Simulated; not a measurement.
**Property card for Au**

Au:
```cif
data_Au4
_chemical_formula_sum 'Au4'
_space_group_name_H-M_alt 'Fm-3m'
_space_group_IT_number 225
_space_group_name_Hall '-F 4 2 3'
_cell_length_a 4.10851
_cell_length_b 4.10851
_cell_length_c 4.10851
_cell_angle_alpha 90.000
_cell_angle_beta 90.000
_cell_angle_gamma 90.000
loop_
_atom_site_label
_atom_site_type_symbol
_atom_site_symmetry_multiplicity
_atom_site_Wyckoff_symbol
_atom_site_fract_x
_atom_site_fract_y
_atom_site_fract_z
_atom_site_occupancy
Au1 Au 4 a 0.00000 0.00000 0.00000 1
```
(The calculation used a cell of 1 atom; values per cell refer to that cell.)

Space group Fm-3m (No. 225), fcc (Cu type); conventional cell a = b = c = 4.109 Å, α = β = γ = 90.00°.

Method: r²SCAN+D4 (plane waves, PAW). Structure relaxed to zero pressure with the same functional. Other levels are named where they apply.

**Cell and energy**

| Quantity | Value |
|---|---|
| Volume per atom | 17.34 Å³ |
| Density | 18.86 g/cm³ |

**Electronic structure**

| Property | Result |
|---|---|
| Electronic character | metallic (no gap) |
| Density of states at the Fermi level | 0.27 states/eV per atom (mean over ±0.08 eV) |

**Mechanics**

| Quantity | Result |
|---|---|
| Bulk modulus (Birch–Murnaghan fit) | 161 GPa |
| Pressure derivative B′ | 5.8 |
| Elastic constants (relaxed ions, GPa) | C11 = 177, C12 = 154, C44 = 28.6 |
| Mechanical stability | stable (all eigenvalues of C positive) |
| Hill bulk and shear moduli | 161 and 19.8 GPa |
| Young's modulus | 57.0 GPa |
| Poisson's ratio | 0.44 |
| Debye temperature from the elastic constants | 134 K |

Measured values beside these (the calculation is for a static lattice, so differences also hold thermal and zero-point effects unless the basis says static lattice):

```tsv
quantity	measured	r²SCAN+D4	basis and source
a (Å)	4.062	4.109	static lattice; 0 K; static lattice: zero-point anharmonic expansion removed; as given in Daniel Mejia-Rodriguez, S. B. Trickey, Physical review. B. (2018), arXiv:1807.09216
B₀ (GPa)	182	161	static lattice; 0 K; 0 K value with the zero-point phonon effect removed; as given in Daniel Mejia-Rodriguez, S. B. Trickey, Physical review. B. (2018), arXiv:1807.09216
C11 (GPa)	202	177	0 K or low temperature; 0 K; extrapolated to 0 K; zero-point effects included; as given in Cristiano Malica, Andrea Dal Corso, Journal of Physics Condensed Matter (2021), arXiv:2109.00459
C12 (GPa)	170	154	0 K or low temperature; 0 K; extrapolated to 0 K; zero-point effects included; as given in Cristiano Malica, Andrea Dal Corso, Journal of Physics Condensed Matter (2021), arXiv:2109.00459
C44 (GPa)	45.4	28.6	0 K or low temperature; 0 K; extrapolated to 0 K; zero-point effects included; as given in Cristiano Malica, Andrea Dal Corso, Journal of Physics Condensed Matter (2021), arXiv:2109.00459
```

Symmetry was held in the r²SCAN+D4 relaxation. The pairwise dispersion correction was not fitted to metals. As this level gives no gap, shear constants depend on the k-mesh and smearing (Fermi–Dirac, 0.1 eV here). Scalar-relativistic: spin–orbit coupling is off unless named, which matters more the heavier the elements.

Potentials: the later of the program's two PAW sets.
